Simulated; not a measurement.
**C₂Si: up Jacob's ladder to CCSD(T)**

Aim: compute C₂Si with functionals from several rungs and with coupled cluster. The yardstick is the atomisation energy at the CCSD(T) limit.

The runs use an electronic-structure code, Gaussian basis; functionals in def2-TZVPP, the program's frozen cores in correlated methods.

Plan: LDA (SPW92), PBE-D4, revPBE-D4, BLYP-D4, r2SCAN-D4, B97M-V, PBE0-D4, B3LYP-D4, r2SCANh-D4, r2SCAN0-D4, HSE06-D4, BHLYP-D4, CAM-B3LYP-D4, LC-ωPBE, ωB97X-V, ωB97M-V, B2PLYP, PBE-QIDH; CCSD(T)/def2-SVP; CCSD(T)/def2-TZVPP; CCSD(T)/def2-QZVPP; extrapolation to the limit; RPA on PBE.

## (1) The geometry

All runs share one geometry, relaxed beforehand with PBE0-D4 in a triple-zeta def2 set.

3 atoms, charge 0, spin multiplicity 1.

Atoms are counted from 1 here; the program's logs count them from 0.

Bond lengths: C1–C2 1.278 Å, C2–Si3 1.690 Å. Angles: C1–C2–Si3 180.0°.

## (2) LDA

This LDA is Slater exchange with PW92 correlation.

Contents of in.yaml:

```yaml
crystal:
  periodic: [false, false, false]
  atoms:
    - {symbol: C, position_ang: [-1.097950, 0.728313, -0.516243]}
    - {symbol: C, position_ang: [-0.106623, 0.070290, -0.050177]}
    - {symbol: Si, position_ang: [1.204573, -0.798613, 0.566419]}
basis:
  gaussian: {orbitals: def2-TZVPP}
hamiltonian: {xc: lda}
output: {orbitals: {seedname: orbitals}}
```

Launch:

```bash
dft run in.yaml --threads 2 --pin off --events-out ev --progress --plain --max-ram 32768MiB --backend cpu
```

The runs that follow: PBE-D4 (GGA); revPBE-D4 (GGA); BLYP-D4 (GGA); r2SCAN-D4 (meta-GGA); B97M-V (meta-GGA); PBE0-D4 (hybrid); B3LYP-D4 (hybrid); r2SCANh-D4 (hybrid); r2SCAN0-D4 (hybrid); HSE06-D4 (hybrid); BHLYP-D4 (hybrid); CAM-B3LYP-D4 (range-separated); LC-ωPBE (range-separated); ωB97X-V (range-separated); ωB97M-V (range-separated); B2PLYP (double hybrid); PBE-QIDH (double hybrid); CCSD(T) in def2-SVP; CCSD(T) in def2-TZVPP; CCSD(T) in def2-QZVPP; RPA on PBE orbitals.

Before running them: what should the planned runs give, taken together? Wanted: atomisation energy, CCSD(T)/CBS; farthest beyond LDA; mean size of error, GGA; mean size of error, meta-GGA; mean size of error, hybrid; mean size of error, range-separated; mean size of error, double hybrid; gap, smallest and largest; T1 diagnostic.

As calculated:

| quantity | value |
| --- | --- |
| atomisation energy, CCSD(T)/CBS | 292.6 kcal/mol |
| functionals within 1.5 kcal/mol (0.5 %) | r2SCAN-D4, CAM-B3LYP-D4 |
| farthest beyond LDA | PBE-D4 (+19.9 kcal/mol) |
| mean size of error, GGA | 13.8 kcal/mol |
| mean size of error, meta-GGA | 5.0 kcal/mol |
| mean size of error, hybrid | 7.2 kcal/mol |
| mean size of error, range-separated | 4.5 kcal/mol |
| mean size of error, double hybrid | 1.9 kcal/mol |
| gap, smallest and largest | 1.87 eV (LDA (SPW92)), 9.20 eV (LC-ωPBE) |
| T1 diagnostic | 0.0206 |
| triples share of the correlation energy | 6.9 % |

What this shows: The LDA atomisation energy is off by 56.2 kcal/mol (19 %): it overbinds. PBE-D4 is off by +19.9 kcal/mol. Double hybrids carry the basis error of their MP2 part in triple zeta, and no dispersion term here, so their miss is partly the set-up's. By mean error the best rung here is double hybrid (1.9 kcal/mol) and the worst beyond LDA is GGA (13.8 kcal/mol). RPA and LDA stand outside this count. Misses under about 1.5 kcal/mol are within the doubt on the reference itself, which lacks core-valence correlation, relativity and higher excitations. Hartree-Fock recovers 64 % of the binding; the rest is correlation. CCSD(T) in def2-SVP is off by -17.6 kcal/mol, more than most functionals: a good method in a small basis is no reference. Orbital gaps span 1.9 to 9.2 eV; exact exchange widens them. The T1 diagnostic, 0.021, is a little above the customary 0.02. The restricted reference is unstable towards a spin-broken one.

**Sources of the measured values.**

Silicon dicarbide is a triangular molecule of C₂ᵥ symmetry, and its electronic ground state is ¹A₁ [3]. Its dipole moment lies along the a-axis and is 2.393 ± 0.006 D, an earlier laboratory result quoted in both rotational studies [1][2].

The ground-state rotational constants of the main isotopologue come from combined fits to laboratory lines and to submillimetre lines from the circumstellar gas of IRC+10216 (CW Leo). Uncertainties are 1σ. In Watson's S-reduction, representation Iʳ, A − (B + C)/2 is 40674.000 ± 0.081 MHz, (B + C)/2 is 11800.11932 ± 0.00084 MHz and (B − C)/4 is 678.41182 ± 0.00076 MHz [1]. In the A-reduction, same representation, the corresponding values are 40673.821 ± 0.037, 11800.14670 ± 0.00066 and 679.28139 ± 0.00053 MHz [2]. The two values of (B − C)/4 differ by about 0.87 MHz, far more than their uncertainties, chiefly because the reductions define the constant differently.

Earlier gas-phase work, quoted in the later papers, gives ground-state fundamentals of 1746.0 cm⁻¹ for the C–C stretch ν₁ and 840.6 cm⁻¹ for the stretch ν₂ between Si and the C₂ unit [3]. The antisymmetric bend ν₃ (b₂), which facilitates internal rotation of C₂, lies at 196.37 cm⁻¹, from laser-induced and dispersed fluorescence of a jet-cooled sample [2]. This motion is soft and strongly anharmonic, so a harmonic frequency is a poor counterpart to the measured ν₃.

Electronic spectra of the jet-cooled molecule, made by laser ablation of silicon in helium with acetylene, were recorded by resonant two-colour two-photon ionization at a resolution of 0.1 nm [3]. The origin bands lie at 498.1 nm for S₁(B₂) ← S₀ and 292.2 nm for S₅(B₁) ← S₀; for S₂(B₁) ← S₀ an apparent origin lies at 393.0 nm [3]. Band maxima give a first ν₂ interval of 508 cm⁻¹ in S₂ and a ν₁ interval of 1376 cm⁻¹ in S₅ [3], both well below the ground-state fundamentals.

Sources

[1] "A high resolution line survey of IRC+10216 with Herschel. First results: Detection of warm silicon dicarbide SiC2" (2010, arXiv:1008.1199)
[2] "Spectroscopic parameters for silacyclopropynylidene, SiC$_2$, from extensive astronomical observations toward CW Leo (IRC +10216) with the Herschel satellite" (2011, arXiv:1112.0106)
[3] "Electronic transitions of jet-cooled SiC2, Si2Cn (n=1-3), Si3Cn (n=1,2), and SiC6H4 between 250 and 710 nm" (2015, arXiv:1503.05138)

Run times: 22 of the runs behind this (inputs of 3 atoms) took 0.76 to 16 s of wall time each (median 1.5 s), on 2 threads of AMD EPYC 7R13. Among them: BLYP-D4/def2-TZVPP single point, 0.76 s; PBE-D4/def2-TZVPP single point, 0.96 s; B3LYP-D4/def2-TZVPP single point, 1.3 s; r2SCAN-D4/def2-TZVPP single point, 1.9 s; CCSD(T)/def2-TZVPP single point, 3 s; CCSD(T)/def2-QZVPP single point, 16 s. The times give a sense of scale, and aren't a controlled comparison. The hosts were shared with other jobs. The program was a development build.
